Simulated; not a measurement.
# BSiNH (doublet): PBE, BLYP, r2SCAN, B97M-V, PBE0, B3LYP, wB97M-V, B2PLYP over vertical spin and charge gaps, def2-QZVPP

How well do these functionals follow the top wave-function level for BSiNH (doublet) over vertical spin and charge gaps?

Computed with an electronic-structure code, Gaussian basis. Level: def2-QZVPP, all electrons in the functionals, frozen cores in the correlation of double hybrids and RPA.

Plan: PBE, BLYP, r2SCAN, B97M-V, PBE0, B3LYP, wB97M-V, B2PLYP, at charge 0, doublet; charge 0, quartet; charge 1, singlet; charge 1, triplet.

2 further runs of the same task are left out: 2 set aside as unsound or not needed.

## 1. What is computed

The geometry is a PBE0/def2-TZVP stationary point (not a proven minimum).

4 atoms, charge 0, spin multiplicity 2.

Atoms are counted from 1 here; the program's logs count them from 0.

Bond lengths: B1–N2 1.266 Å, B1–H4 1.171 Å, N2–Si3 1.683 Å. Angles: N2–B1–H4 180.0°, B1–N2–Si3 180.0°.

No dispersion term is added; B97M-V, wB97M-V hold VV10 nonlocal correlation. B3LYP takes the VWN-RPA correlation.

The geometry shown and the zero of energy belong to the point charge 0, doublet. The yardstick, UCCSD(T), and other wave-function levels (R restricted, U unrestricted, valence and pair active spaces) come from earlier runs.

## 2. PBE, charge 0, doublet

The input, in.yaml:

```yaml
crystal:
  periodic: [false, false, false]
  atoms:
    - {symbol: B, position_ang: [0.000000, 0.000000, 0.760975]}
    - {symbol: N, position_ang: [0.000000, 0.000000, -0.505225]}
    - {symbol: Si, position_ang: [0.000000, 0.000000, -2.188225]}
    - {symbol: H, position_ang: [0.000000, 0.000000, 1.932475]}
basis:
  gaussian: {orbitals: "def2-QZVPP.json"}
magnetization: {spin_polarized: true, initial_magnetization: 1}
hamiltonian: {xc: {name: PBE}}
output: {orbitals: {seedname: orbitals}}
```

Launch:

```bash
dft run in.yaml --threads 1 --pin off --events-out ev --progress --plain --max-ram 2393MiB
```

The program printed, shortened:

```text
Functional definition: PBE
  name "PBE"
  cite "Perdew, Burke & Ernzerhof, Phys. Rev. Lett. 77, 3865 (1996) doi:10.1103/PhysRevLett.77.3865"
  parent pbe
[...]
783 factors; their error is unknown
[...]
mean field -10053.42638059 eV, -369.4566050294 hartree, gradient 5.3e-5 eV, S^2 0.757873; 1 other end points of the search recorded, 0 dependent functions left out
reference -10053.42642468 eV, -369.4566066500 hartree; 14, 13 occupied and 200, 201 virtual orbitals, 783 factors
Total energy: -10053.42642468 eV, -369.4566066500 hartree
```

Wall time 9.5 s (1 thread of Arm Neoverse V1, shared host); peak memory 0.38 GiB.

From the report: ⟨S²⟩ of the determinant 0.758 (pure doublet: 0.75).

## 3. PBE, charge 0, quartet

Changes to in.yaml since step 2:

```diff
@@ -9,3 +9,3 @@
   gaussian: {orbitals: "def2-QZVPP.json"}
-magnetization: {spin_polarized: true, initial_magnetization: 1}
+magnetization: {spin_polarized: true, initial_magnetization: 3}
 hamiltonian: {xc: {name: PBE}}
```

The command is unchanged.

The program printed, shortened:

```text
Functional definition: PBE
  name "PBE"
  cite "Perdew, Burke & Ernzerhof, Phys. Rev. Lett. 77, 3865 (1996) doi:10.1103/PhysRevLett.77.3865"
  parent pbe
[...]
783 factors; their error is unknown
[...]
mean field -10050.39336700 eV, -369.3451438358 hartree, gradient 3.3e-5 eV, S^2 3.755553; 3 other end points of the search recorded, 0 dependent functions left out
reference -10050.39341234 eV, -369.3451455023 hartree; 15, 12 occupied and 199, 202 virtual orbitals, 783 factors
Total energy: -10050.39341234 eV, -369.3451455023 hartree
```

Wall time 14 s (1 thread of Arm Neoverse V1, shared host); peak memory 0.41 GiB.

From the report: ⟨S²⟩ of the determinant 3.756 (pure quartet: 3.75).

From charge 0, doublet: +69.9 kcal/mol.

## 4. PBE, charge 1, singlet

Changes to in.yaml since step 3:

```diff
@@ -9,3 +9,3 @@
   gaussian: {orbitals: "def2-QZVPP.json"}
-magnetization: {spin_polarized: true, initial_magnetization: 3}
+total_charge: 1
 hamiltonian: {xc: {name: PBE}}
```

Same command.

The program printed, shortened:

```text
Functional definition: PBE
  name "PBE"
  cite "Perdew, Burke & Ernzerhof, Phys. Rev. Lett. 77, 3865 (1996) doi:10.1103/PhysRevLett.77.3865"
  parent pbe
[...]
783 factors; their error is unknown
[...]
mean field -10046.79358771 eV, -369.2128543869 hartree, gradient 1.1e-5 eV, S^2 0.000000; 0 other end points of the search recorded, 0 dependent functions left out
reference -10046.79362666 eV, -369.2128558185 hartree; 13, 13 occupied and 201, 201 virtual orbitals, 783 factors
Total energy: -10046.79362666 eV, -369.2128558185 hartree
```

Wall time 3.7 s (1 thread of Arm Neoverse V1, shared host).

From charge 0, doublet: +153.0 kcal/mol.

## 5. PBE, charge 1, triplet

Changes to in.yaml since step 4:

```diff
@@ -10,2 +10,3 @@
 total_charge: 1
+magnetization: {spin_polarized: true, initial_magnetization: 2}
 hamiltonian: {xc: {name: PBE}}
```

Launched as before.

The program printed, shortened:

```text
Functional definition: PBE
  name "PBE"
  cite "Perdew, Burke & Ernzerhof, Phys. Rev. Lett. 77, 3865 (1996) doi:10.1103/PhysRevLett.77.3865"
  parent pbe
[...]
783 factors; their error is unknown
[...]
mean field -10042.95280321 eV, -369.0717081601 hartree, gradient 1.5e-5 eV, S^2 2.008007; 10 other end points of the search recorded, 0 dependent functions left out
reference -10042.95284896 eV, -369.0717098412 hartree; 14, 12 occupied and 200, 202 virtual orbitals, 783 factors
Total energy: -10042.95284896 eV, -369.0717098412 hartree
```

Run time: 33 s. Hardware: 1 thread of Arm Neoverse V1, shared host; peak memory 0.46 GiB.

From the report: ⟨S²⟩ of the determinant 2.008 (pure triplet: 2.00).

From charge 0, doublet: +241.5 kcal/mol.

## 6. BLYP, charge 0, doublet

Changes to in.yaml since step 5:

```diff
@@ -9,5 +9,3 @@
   gaussian: {orbitals: "def2-QZVPP.json"}
-total_charge: 1
-magnetization: {spin_polarized: true, initial_magnetization: 2}
-hamiltonian: {xc: {name: PBE}}
-output: {orbitals: {seedname: orbitals}}
+magnetization: {spin_polarized: true, initial_magnetization: 1}
+hamiltonian: {xc: {name: BLYP}}
```

The command is unchanged.

The program printed, shortened:

```text
Functional definition: BLYP
  name "BLYP"
  cite "Becke, Phys. Rev. A 38, 3098 (1988) doi:10.1103/PhysRevA.38.3098"
  cite "Lee, Yang & Parr, Phys. Rev. B 37, 785 (1988) doi:10.1103/PhysRevB.37.785"
[...]
783 factors; their error is unknown
[...]
mean field -10060.05129462 eV, -369.7000661295 hartree, gradient 2.5e-5 eV, S^2 0.755744; 1 other end points of the search recorded, 0 dependent functions left out
reference -10060.05159032 eV, -369.7000769964 hartree; 14, 13 occupied and 200, 201 virtual orbitals, 783 factors
Total energy: -10060.05159032 eV, -369.7000769964 hartree
```

Wall time 9 s (1 thread of Arm Neoverse V1, shared host); peak memory 0.36 GiB.

From the report: ⟨S²⟩ of the determinant 0.756 (pure doublet: 0.75).

## 7. BLYP, charge 0, quartet

Changes to in.yaml since step 6:

```diff
@@ -9,3 +9,3 @@
   gaussian: {orbitals: "def2-QZVPP.json"}
-magnetization: {spin_polarized: true, initial_magnetization: 1}
+magnetization: {spin_polarized: true, initial_magnetization: 3}
 hamiltonian: {xc: {name: BLYP}}
```

Same command.

The program printed, shortened:

```text
Functional definition: BLYP
  name "BLYP"
  cite "Becke, Phys. Rev. A 38, 3098 (1988) doi:10.1103/PhysRevA.38.3098"
  cite "Lee, Yang & Parr, Phys. Rev. B 37, 785 (1988) doi:10.1103/PhysRevB.37.785"
[...]
783 factors; their error is unknown
[...]
mean field -10056.69972860 eV, -369.5768983500 hartree, gradient 2.5e-5 eV, S^2 3.754105; 3 other end points of the search recorded, 0 dependent functions left out
reference -10056.70002161 eV, -369.5769091180 hartree; 15, 12 occupied and 199, 202 virtual orbitals, 783 factors
Total energy: -10056.70002161 eV, -369.5769091180 hartree
```

It took 16 s on 1 thread of Arm Neoverse V1, shared host; peak memory 0.4 GiB.

From the report: ⟨S²⟩ of the determinant 3.754 (pure quartet: 3.75).

From charge 0, doublet: +77.3 kcal/mol.

## 8. BLYP, charge 1, singlet

Changes to in.yaml since step 7:

```diff
@@ -9,3 +9,3 @@
   gaussian: {orbitals: "def2-QZVPP.json"}
-magnetization: {spin_polarized: true, initial_magnetization: 3}
+total_charge: 1
 hamiltonian: {xc: {name: BLYP}}
```

Launched as before.

The program printed, shortened:

```text
Functional definition: BLYP
  name "BLYP"
  cite "Becke, Phys. Rev. A 38, 3098 (1988) doi:10.1103/PhysRevA.38.3098"
  cite "Lee, Yang & Parr, Phys. Rev. B 37, 785 (1988) doi:10.1103/PhysRevB.37.785"
[...]
783 factors; their error is unknown
[...]
mean field -10053.63037438 eV, -369.4641016629 hartree, gradient 4.8e-5 eV, S^2 0.000000; 0 other end points of the search recorded, 0 dependent functions left out
reference -10053.63066523 eV, -369.4641123517 hartree; 13, 13 occupied and 201, 201 virtual orbitals, 783 factors
Total energy: -10053.63066523 eV, -369.4641123517 hartree
```

Wall time 3.8 s (1 thread of Arm Neoverse V1, shared host).

From charge 0, doublet: +148.1 kcal/mol.

## 9. BLYP, charge 1, triplet

Changes to in.yaml since step 8:

```diff
@@ -10,2 +10,3 @@
 total_charge: 1
+magnetization: {spin_polarized: true, initial_magnetization: 2}
 hamiltonian: {xc: {name: BLYP}}
```

Same command.

The program printed, shortened:

```text
Functional definition: BLYP
  name "BLYP"
  cite "Becke, Phys. Rev. A 38, 3098 (1988) doi:10.1103/PhysRevA.38.3098"
  cite "Lee, Yang & Parr, Phys. Rev. B 37, 785 (1988) doi:10.1103/PhysRevB.37.785"
[...]
783 factors; their error is unknown
[...]
mean field -10049.57305070 eV, -369.3149977680 hartree, gradient 2.7e-6 eV, S^2 2.004618; 10 other end points of the search recorded, 0 dependent functions left out
reference -10049.57335267 eV, -369.3150088652 hartree; 14, 12 occupied and 200, 202 virtual orbitals, 783 factors
Total energy: -10049.57335267 eV, -369.3150088652 hartree
```

Run time: 44 s. Hardware: 1 thread of Arm Neoverse V1, shared host; peak memory 0.52 GiB.

From the report: ⟨S²⟩ of the determinant 2.005 (pure triplet: 2.00).

From charge 0, doublet: +241.6 kcal/mol.

## 10. r2SCAN, charge 0, doublet

Changes to in.yaml since step 9:

```diff
@@ -9,4 +9,3 @@
   gaussian: {orbitals: "def2-QZVPP.json"}
-total_charge: 1
-magnetization: {spin_polarized: true, initial_magnetization: 2}
-hamiltonian: {xc: {name: BLYP}}
+magnetization: {spin_polarized: true, initial_magnetization: 1}
+hamiltonian: {xc: {name: r2SCAN}}
```

Launched as before.

The program printed, shortened:

```text
Functional definition: r2SCAN
  name "r2SCAN"
  cite "Furness, Kaplan, Ning, Perdew & Sun, J. Phys. Chem. Lett. 11, 8208 (2020) doi:10.1021/acs.jpclett.0c02405"
  cite "Furness, Kaplan, Ning, Perdew & Sun, J. Phys. Chem. Lett. 11, 9248 (2020) doi:10.1021/acs.jpclett.0c03077"
  parent r2scan
[...]
783 factors; their error is unknown
[...]
mean field -10058.16414944 eV, -369.6307148232 hartree, gradient 3.6e-5 eV, S^2 0.768903; 1 other end points of the search recorded, 0 dependent functions left out
reference -10058.16416841 eV, -369.6307155206 hartree; 14, 13 occupied and 200, 201 virtual orbitals, 783 factors
Total energy: -10058.16416841 eV, -369.6307155206 hartree
```

Wall time 19 s (1 thread of Arm Neoverse V1, shared host); peak memory 0.41 GiB.

From the report: ⟨S²⟩ of the determinant 0.769 (pure doublet: 0.75).

## 11. r2SCAN, charge 0, quartet

Changes to in.yaml since step 10:

```diff
@@ -9,3 +9,3 @@
   gaussian: {orbitals: "def2-QZVPP.json"}
-magnetization: {spin_polarized: true, initial_magnetization: 1}
+magnetization: {spin_polarized: true, initial_magnetization: 3}
 hamiltonian: {xc: {name: r2SCAN}}
```

Launched as before.

The program printed, shortened:

```text
Functional definition: r2SCAN
  name "r2SCAN"
  cite "Furness, Kaplan, Ning, Perdew & Sun, J. Phys. Chem. Lett. 11, 8208 (2020) doi:10.1021/acs.jpclett.0c02405"
  cite "Furness, Kaplan, Ning, Perdew & Sun, J. Phys. Chem. Lett. 11, 9248 (2020) doi:10.1021/acs.jpclett.0c03077"
  parent r2scan
[...]
783 factors; their error is unknown
[...]
mean field -10055.43865897 eV, -369.5305548961 hartree, gradient 2.0e-5 eV, S^2 3.762401; 0 other end points of the search recorded, 0 dependent functions left out
reference -10055.43867873 eV, -369.5305556221 hartree; 15, 12 occupied and 199, 202 virtual orbitals, 783 factors
Total energy: -10055.43867873 eV, -369.5305556221 hartree
```

Run time: 14 s. Hardware: 1 thread of Arm Neoverse V1, shared host; peak memory 0.28 GiB.

From the report: ⟨S²⟩ of the determinant 3.762 (pure quartet: 3.75).

From charge 0, doublet: +62.9 kcal/mol.

## 12. r2SCAN, charge 1, singlet

Changes to in.yaml since step 11:

```diff
@@ -9,3 +9,3 @@
   gaussian: {orbitals: "def2-QZVPP.json"}
-magnetization: {spin_polarized: true, initial_magnetization: 3}
+total_charge: 1
 hamiltonian: {xc: {name: r2SCAN}}
```

Launched as before.

The program printed, shortened:

```text
Functional definition: r2SCAN
  name "r2SCAN"
  cite "Furness, Kaplan, Ning, Perdew & Sun, J. Phys. Chem. Lett. 11, 8208 (2020) doi:10.1021/acs.jpclett.0c02405"
  cite "Furness, Kaplan, Ning, Perdew & Sun, J. Phys. Chem. Lett. 11, 9248 (2020) doi:10.1021/acs.jpclett.0c03077"
  parent r2scan
[...]
783 factors; their error is unknown
[...]
mean field -10051.46315172 eV, -369.3844576993 hartree, gradient 5.7e-5 eV, S^2 0.000000; 0 other end points of the search recorded, 0 dependent functions left out
reference -10051.46316403 eV, -369.3844581517 hartree; 13, 13 occupied and 201, 201 virtual orbitals, 783 factors
Total energy: -10051.46316403 eV, -369.3844581517 hartree
```

Wall time 7.5 s (1 thread of Arm Neoverse V1, shared host).

From charge 0, doublet: +154.5 kcal/mol.

## 13. r2SCAN, charge 1, triplet

Changes to in.yaml since step 12:

```diff
@@ -10,2 +10,3 @@
 total_charge: 1
+magnetization: {spin_polarized: true, initial_magnetization: 2}
 hamiltonian: {xc: {name: r2SCAN}}
```

The command is unchanged.

The program printed, shortened:

```text
Functional definition: r2SCAN
  name "r2SCAN"
  cite "Furness, Kaplan, Ning, Perdew & Sun, J. Phys. Chem. Lett. 11, 8208 (2020) doi:10.1021/acs.jpclett.0c02405"
  cite "Furness, Kaplan, Ning, Perdew & Sun, J. Phys. Chem. Lett. 11, 9248 (2020) doi:10.1021/acs.jpclett.0c03077"
  parent r2scan
[...]
783 factors; their error is unknown
[...]
mean field -10047.86989625 eV, -369.2524079964 hartree, gradient 2.8e-5 eV, S^2 2.012566; 8 other end points of the search recorded, 0 dependent functions left out
reference -10047.86991346 eV, -369.2524086286 hartree; 14, 12 occupied and 200, 202 virtual orbitals, 783 factors
Total energy: -10047.86991346 eV, -369.2524086286 hartree
```

It took 62 s on 1 thread of Arm Neoverse V1, shared host; peak memory 0.51 GiB.

From the report: ⟨S²⟩ of the determinant 2.013 (pure triplet: 2.00).

From charge 0, doublet: +237.4 kcal/mol.

## 14. B97M-V, charge 0, doublet

Changes to in.yaml since step 13:

```diff
@@ -9,4 +9,3 @@
   gaussian: {orbitals: "def2-QZVPP.json"}
-total_charge: 1
-magnetization: {spin_polarized: true, initial_magnetization: 2}
-hamiltonian: {xc: {name: r2SCAN}}
+magnetization: {spin_polarized: true, initial_magnetization: 1}
+hamiltonian: {xc: {name: B97M-V}}
```

Launched as before.

The program printed, shortened:

```text
Functional definition: B97M-V
  name "B97M-V"
  cite "Mardirossian & Head-Gordon, J. Chem. Phys. 142, 074111 (2015) doi:10.1063/1.4907719"
  cite "Becke, J. Chem. Phys. 107, 8554 (1997) doi:10.1063/1.475007"
  cite "Vydrov & Van Voorhis, J. Chem. Phys. 133, 244103 (2010) doi:10.1063/1.3521275"
  # Of w^i u^j: cxij and so on, Table III.
[...]
  gx(w, u) = cx00 + cx01*u + cx02*u^2 + (cx10 + cx11*u)*w
[...]
  gos(w, u) = cos00 + cos01*u + cos03*u^3 + cos10*w + cos32*w^3*u^2
[...]
      + integral(e_c_pw_mod_opposite_spin*gos(b97_w_opposite, b97_u_opposite)) + vv10(b, c)
783 factors; their error is unknown
[...]
mean field -10058.25015335 eV, -369.6338754088 hartree, gradient 4.7e-5 eV, S^2 0.759911; 2 other end points of the search recorded, 0 dependent functions left out
reference -10058.25021680 eV, -369.6338777407 hartree; 14, 13 occupied and 200, 201 virtual orbitals, 783 factors
Total energy: -10058.25021680 eV, -369.6338777407 hartree
```

Wall time 40 s (1 thread of Arm Neoverse V1, shared host); peak memory 0.48 GiB.

From the report: ⟨S²⟩ of the determinant 0.760 (pure doublet: 0.75).

## 15. B97M-V, charge 0, quartet

Changes to in.yaml since step 14:

```diff
@@ -9,3 +9,3 @@
   gaussian: {orbitals: "def2-QZVPP.json"}
-magnetization: {spin_polarized: true, initial_magnetization: 1}
+magnetization: {spin_polarized: true, initial_magnetization: 3}
 hamiltonian: {xc: {name: B97M-V}}
```

The command is unchanged.

The program printed, shortened:

```text
Functional definition: B97M-V
  name "B97M-V"
  cite "Mardirossian & Head-Gordon, J. Chem. Phys. 142, 074111 (2015) doi:10.1063/1.4907719"
  cite "Becke, J. Chem. Phys. 107, 8554 (1997) doi:10.1063/1.475007"
  cite "Vydrov & Van Voorhis, J. Chem. Phys. 133, 244103 (2010) doi:10.1063/1.3521275"
  # Of w^i u^j: cxij and so on, Table III.
[...]
  gx(w, u) = cx00 + cx01*u + cx02*u^2 + (cx10 + cx11*u)*w
[...]
  gos(w, u) = cos00 + cos01*u + cos03*u^3 + cos10*w + cos32*w^3*u^2
[...]
      + integral(e_c_pw_mod_opposite_spin*gos(b97_w_opposite, b97_u_opposite)) + vv10(b, c)
783 factors; their error is unknown
[...]
mean field -10055.00492164 eV, -369.5146153432 hartree, gradient 3.3e-5 eV, S^2 3.757262; 3 other end points of the search recorded, 0 dependent functions left out
reference -10055.00498715 eV, -369.5146177507 hartree; 15, 12 occupied and 199, 202 virtual orbitals, 783 factors
Total energy: -10055.00498715 eV, -369.5146177507 hartree
```

Wall time 48 s (1 thread of Arm Neoverse V1, shared host); peak memory 0.51 GiB.

From the report: ⟨S²⟩ of the determinant 3.757 (pure quartet: 3.75).

From charge 0, doublet: +74.8 kcal/mol.

## 16. B97M-V, charge 1, singlet

Changes to in.yaml since step 15:

```diff
@@ -9,3 +9,3 @@
   gaussian: {orbitals: "def2-QZVPP.json"}
-magnetization: {spin_polarized: true, initial_magnetization: 3}
+total_charge: 1
 hamiltonian: {xc: {name: B97M-V}}
```

Same command.

The program printed, shortened:

```text
Functional definition: B97M-V
  name "B97M-V"
  cite "Mardirossian & Head-Gordon, J. Chem. Phys. 142, 074111 (2015) doi:10.1063/1.4907719"
  cite "Becke, J. Chem. Phys. 107, 8554 (1997) doi:10.1063/1.475007"
  cite "Vydrov & Van Voorhis, J. Chem. Phys. 133, 244103 (2010) doi:10.1063/1.3521275"
  # Of w^i u^j: cxij and so on, Table III.
[...]
  gx(w, u) = cx00 + cx01*u + cx02*u^2 + (cx10 + cx11*u)*w
[...]
  gos(w, u) = cos00 + cos01*u + cos03*u^3 + cos10*w + cos32*w^3*u^2
[...]
      + integral(e_c_pw_mod_opposite_spin*gos(b97_w_opposite, b97_u_opposite)) + vv10(b, c)
783 factors; their error is unknown
[...]
mean field -10051.74436571 eV, -369.3947921229 hartree, gradient 7.7e-5 eV, S^2 0.000000; 0 other end points of the search recorded, 0 dependent functions left out
reference -10051.74442197 eV, -369.3947941903 hartree; 13, 13 occupied and 201, 201 virtual orbitals, 783 factors
Total energy: -10051.74442197 eV, -369.3947941903 hartree
```

Run time: 13 s. Hardware: 1 thread of Arm Neoverse V1, shared host.

From charge 0, doublet: +150.0 kcal/mol.

## 17. B97M-V, charge 1, triplet

Changes to in.yaml since step 16:

```diff
@@ -10,2 +10,3 @@
 total_charge: 1
+magnetization: {spin_polarized: true, initial_magnetization: 2}
 hamiltonian: {xc: {name: B97M-V}}
```

The command is unchanged.

The program printed, shortened:

```text
Functional definition: B97M-V
  name "B97M-V"
  cite "Mardirossian & Head-Gordon, J. Chem. Phys. 142, 074111 (2015) doi:10.1063/1.4907719"
  cite "Becke, J. Chem. Phys. 107, 8554 (1997) doi:10.1063/1.475007"
  cite "Vydrov & Van Voorhis, J. Chem. Phys. 133, 244103 (2010) doi:10.1063/1.3521275"
  # Of w^i u^j: cxij and so on, Table III.
[...]
  gx(w, u) = cx00 + cx01*u + cx02*u^2 + (cx10 + cx11*u)*w
[...]
  gos(w, u) = cos00 + cos01*u + cos03*u^3 + cos10*w + cos32*w^3*u^2
[...]
      + integral(e_c_pw_mod_opposite_spin*gos(b97_w_opposite, b97_u_opposite)) + vv10(b, c)
783 factors; their error is unknown
[...]
mean field -10047.67645315 eV, -369.2452990936 hartree, gradient 8.6e-6 eV, S^2 2.008857; 11 other end points of the search recorded, 0 dependent functions left out
reference -10047.67651794 eV, -369.2453014744 hartree; 14, 12 occupied and 200, 202 virtual orbitals, 783 factors
Total energy: -10047.67651794 eV, -369.2453014744 hartree
```

Wall time 2.3 min (1 thread of Arm Neoverse V1, shared host); peak memory 0.66 GiB.

From the report: ⟨S²⟩ of the determinant 2.009 (pure triplet: 2.00).

From charge 0, doublet: +243.8 kcal/mol.

## 18. PBE0, charge 0, doublet

Changes to in.yaml since step 17:

```diff
@@ -9,4 +9,4 @@
   gaussian: {orbitals: "def2-QZVPP.json"}
-total_charge: 1
-magnetization: {spin_polarized: true, initial_magnetization: 2}
-hamiltonian: {xc: {name: B97M-V}}
+magnetization: {spin_polarized: true, initial_magnetization: 1}
+hamiltonian: {xc: {name: PBE0}}
+output: {orbitals: {seedname: orbitals}}
```

Launched as before.

The program printed, shortened:

```text
Functional definition: PBE0
  name "PBE0"
  cite "Adamo & Barone, J. Chem. Phys. 110, 6158 (1999) doi:10.1063/1.478522"
  cite "Perdew, Burke & Ernzerhof, Phys. Rev. Lett. 77, 3865 (1996) doi:10.1103/PhysRevLett.77.3865"
  parent pbe
[...]
803 factors; their error is unknown
[...]
mean field -10054.11408580 eV, -369.4818777300 hartree, gradient 3.8e-5 eV, S^2 0.762866; 0 other end points of the search recorded, 0 dependent functions left out
reference -10054.11411898 eV, -369.4818789491 hartree; 14, 13 occupied and 200, 201 virtual orbitals, 803 factors
Total energy: -10054.11411898 eV, -369.4818789491 hartree
```

It took 9.5 s on 1 thread of Arm Neoverse V1, shared host; peak memory 0.42 GiB.

From the report: ⟨S²⟩ of the determinant 0.763 (pure doublet: 0.75).

## 19. PBE0, charge 0, quartet

Changes to in.yaml since step 18:

```diff
@@ -9,3 +9,3 @@
   gaussian: {orbitals: "def2-QZVPP.json"}
-magnetization: {spin_polarized: true, initial_magnetization: 1}
+magnetization: {spin_polarized: true, initial_magnetization: 3}
 hamiltonian: {xc: {name: PBE0}}
```

Same command.

The program printed, shortened:

```text
Functional definition: PBE0
  name "PBE0"
  cite "Adamo & Barone, J. Chem. Phys. 110, 6158 (1999) doi:10.1063/1.478522"
  cite "Perdew, Burke & Ernzerhof, Phys. Rev. Lett. 77, 3865 (1996) doi:10.1103/PhysRevLett.77.3865"
  parent pbe
[...]
803 factors; their error is unknown
[...]
mean field -10051.15227902 eV, -369.3730333382 hartree, gradient 4.1e-5 eV, S^2 3.758030; 0 other end points of the search recorded, 0 dependent functions left out
reference -10051.15231336 eV, -369.3730346002 hartree; 15, 12 occupied and 199, 202 virtual orbitals, 803 factors
Total energy: -10051.15231336 eV, -369.3730346002 hartree
```

It took 8 s on 1 thread of Arm Neoverse V1, shared host; peak memory 0.41 GiB.

From the report: ⟨S²⟩ of the determinant 3.758 (pure quartet: 3.75).

From charge 0, doublet: +68.3 kcal/mol.

(Continued in part 2 of 2.)
